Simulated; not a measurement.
C₃H₅F, singlet: a saddle search.

The input file, in.yaml:

```yaml
crystal:
  periodic: [false, false, false]
  atoms:
    - {symbol: H, position_ang: [-0.367300, -0.910200, -0.337700]}
    - {symbol: C, position_ang: [0.783300, -0.250800, -0.789500]}
    - {symbol: C, position_ang: [0.228900, 0.565700, 0.211900]}
    - {symbol: F, position_ang: [0.704200, 1.745900, 0.646000]}
    - {symbol: C, position_ang: [-0.923400, -0.097000, 0.660100]}
    - {symbol: H, position_ang: [1.865700, -0.304900, -0.912700]}
    - {symbol: H, position_ang: [0.299800, -0.262700, -1.757000]}
    - {symbol: H, position_ang: [-0.802400, -0.967100, 1.290600]}
    - {symbol: H, position_ang: [-1.788900, 0.481100, 0.988300]}
basis:
  gaussian: {orbitals: def2-SVP}
hamiltonian: {xc: pbe0, dispersion: d4}
saddle:
  max_steps: 4
  mode_guess:
    - [-0.6900, 0.1923, 0.2269]
    - [0.2129, 0.2090, -0.0678]
    - [0.1361, -0.0248, -0.0845]
    - [0.0722, -0.0772, 0.1297]
    - [0.0434, -0.2017, -0.2214]
    - [0.1328, 0.1675, -0.0732]
    - [-0.0133, -0.1957, 0.0891]
    - [0.0940, 0.0581, 0.1877]
    - [0.0119, -0.1274, -0.1864]
```

Run by:

```bash
dft run in.yaml --threads 2 --pin off --events-out ev --progress --plain --max-ram 4352MiB
```

What the program printed:

```
Functional definition: PBE0
  name "PBE0"
  cite "Adamo & Barone, J. Chem. Phys. 110, 6158 (1999) doi:10.1063/1.478522"
  cite "Perdew, Burke & Ernzerhof, Phys. Rev. Lett. 77, 3865 (1996) doi:10.1103/PhysRevLett.77.3865"
  parent pbe
  parameter a = 0.25
  parameter kappa = 0.804
  parameter beta = 0.06672455060314922
  exchange = (1 - a)*pbe_x(kappa = kappa, mu = beta*pi^2/3) + a*exact_x
  correlation = pbe_c(beta = beta)
913 factors; integrals over basis functions are off by at most 4.5e-4 eV
mean field evaluation 1: about -5888.9462 eV, gradient 4.7e1 eV
mean field evaluation 2: about -5886.5099 eV, gradient 5.6e1 eV
mean field evaluation 4: about -5894.4329 eV, gradient 1.9e0 eV
mean field evaluation 8: about -5894.4333 eV, gradient 5.1e-2 eV
mean field -5894.43334831 eV, -216.6164301601 hartree, gradient 4.4e-5 eV, S^2 0.000000; 0 other end points of the search recorded, 0 dependent functions left out
the calculation of the forces begins
reference -5894.43336743 eV, -216.6164308628 hartree; 16, 16 occupied and 65, 65 virtual orbitals, 913 factors
these checks for a lower state are left out or cut short: stability, starts, cluster_reference, orbital_swaps, neighbouring_geometries, increment
913 factors; integrals over basis functions are off by at most 4.5e-4 eV
mean field evaluation 16: about -5894.4375 eV, gradient 4.4e-1 eV
mean field -5894.43284369 eV, -216.6164116155 hartree, gradient 2.0e-6 eV, S^2 0.000000; 0 other end points of the search recorded, 0 dependent functions left out
the calculation of the forces begins
reference -5894.43286281 eV, -216.6164123182 hartree; 16, 16 occupied and 65, 65 virtual orbitals, 913 factors
these checks for a lower state are left out or cut short: stability, starts, cluster_reference, orbital_swaps, neighbouring_geometries, increment
913 factors; integrals over basis functions are off by at most 4.5e-4 eV
mean field -5894.42989729 eV, -216.6163033375 hartree, gradient 2.0e-6 eV, S^2 0.000000; 0 other end points of the search recorded, 0 dependent functions left out
the calculation of the forces begins
reference -5894.42991641 eV, -216.6163040401 hartree; 16, 16 occupied and 65, 65 virtual orbitals, 913 factors
saddle step   1: F+E_penalty+E_count = -5894.53610760 eV  max|allowed force component| = 1.151e0 eV/Å  curvature = -18.7919 eV/Å²  mode residual = 1.17e0 eV/Å²  Δτ_max = 0.0000 Å  (1 rotations, 3 force calls, 64 SCF iters)  cluster: 3 rotations left out, max|force component along them| = 5.064e-8 eV/Å
saddle step   2: F+E_penalty+E_count = -5894.64078039 eV  max|allowed force component| = 3.569e-1 eV/Å  curvature = -17.2487 eV/Å²  mode residual = 7.33e-1 eV/Å²  Δτ_max = 0.0684 Å  (1 rotations, 3 force calls, 64 SCF iters)  cluster: 3 rotations left out, max|force component along them| = 3.285e-7 eV/Å
saddle step   3: F+E_penalty+E_count = -5894.65342025 eV  max|allowed force component| = 2.596e-1 eV/Å  curvature = -17.5254 eV/Å²  mode residual = 6.91e-1 eV/Å²  Δτ_max = 0.0557 Å  (1 rotations, 3 force calls, 64 SCF iters)  cluster: 3 rotations left out, max|force component along them| = 4.836e-8 eV/Å
saddle step   4: F+E_penalty+E_count = -5894.65525654 eV  max|allowed force component| = 8.172e-2 eV/Å  curvature = -17.5354 eV/Å²  mode residual = 2.52e-1 eV/Å²  Δτ_max = 0.0245 Å  (1 rotations, 3 force calls, 64 SCF iters)  cluster: 3 rotations left out, max|force component along them| = 8.032e-8 eV/Å
Error: the saddle search did not converge after 4 steps: max|allowed force component| = 8.17e-2 eV/Å (threshold 5.0e-2). At the last step the curvature along the mode is -17.535 eV/Å² (extrapolated from the last rotation, not read by a force call), negative, as on the way to a saddle point. To go on, set a larger `saddle.max_steps` (a set value also replaces the default of 250 for a search that goes on from a second negative curvature), or search again from the last step's geometry and mode. Where this run's directory can be resumed (`checkpoint.write`), a resume goes on for up to `saddle.max_steps` more
F+E_penalty+E_count at the last step = -5894.65525654 eV
to start another search from the last step: its geometry and its mode (saddle.mode_guess, Cartesian):
  atoms:
    - { symbol: H, position_ang: [-0.37822257, -0.92984121, -0.34607309] }
    - { symbol: C, position_ang: [0.82386267, -0.23182439, -0.79459386] }
    - { symbol: C, position_ang: [0.22508676, 0.55434804, 0.20717636] }
    - { symbol: F, position_ang: [0.69505077, 1.71318856, 0.63903258] }
    - { symbol: C, position_ang: [-0.94385977, -0.06439910, 0.68409275] }
    - { symbol: H, position_ang: [1.91614675, -0.28453413, -0.92266159] }
    - { symbol: H, position_ang: [0.27342761, -0.28861601, -1.74181487] }
    - { symbol: H, position_ang: [-0.79066166, -0.98348411, 1.26289983] }
    - { symbol: H, position_ang: [-1.82093056, 0.51516235, 1.01194188] }
  mode_guess:
    - [-0.68530658, 0.18412662, 0.24232515]
    - [0.21110996, 0.21782331, -0.07123891]
    - [0.13831737, -0.02154171, -0.09166785]
    - [0.07442369, -0.08078040, 0.13514858]
    - [0.03902616, -0.20585464, -0.22631233]
    - [0.13143101, 0.16029199, -0.07277331]
    - [-0.01431187, -0.19350404, 0.08318728]
    - [0.09182131, 0.06376886, 0.18263542]
    - [0.01348894, -0.12432998, -0.18130404]


[the SCF lines of later steps are left out]
```

Hardware: 2 CPU threads of an Intel Xeon Platinum 8488C, shared host. Wall time about 12 s.


The run did not converge within its limit. Four steps were allowed, too few from this start.